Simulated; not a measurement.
In the unnamed program at the r²SCAN level (PAW), Te in the trigonal Se type structure (P3_121) relaxes to a = 4.625 Å, c = 5.903 Å. Te has 2 nearest neighbours from 2.83 Å (bent).

It is gapped at this level: 0.55 eV (indirect). The valence maximum lies on the L–H line, 77 % of the way from L and the conduction minimum at H (2 equivalent valleys).

Measured, for comparison: gap (eV) 0.33 [compiled measured gap; temperature not stated; as given in Manish Kothakonda, Aaron D. Kaplan, Eric B. Isaacs et al., ACS Materials Au (2022), arXiv:2208.02841] against 0.55 (no spin–orbit coupling); V (Å³/atom) 33.30 [static lattice; 0 K; as given in K. Lejaeghere, V. Van Speybroeck, G. Van Oost et al., Critical reviews in solid state and materials sciences (2013), arXiv:1204.2733] against 36.45. The calculation is for a static lattice.

The cell was relaxed with r²SCAN under the symmetry of its start. A crystal of weakly bound chains computed without a dispersion correction: the cell and the soft elastic constants depend strongly on that. Scalar-relativistic: spin–orbit coupling is off unless named, which matters more the heavier the elements.

Potentials: the later of the program's two PAW sets.
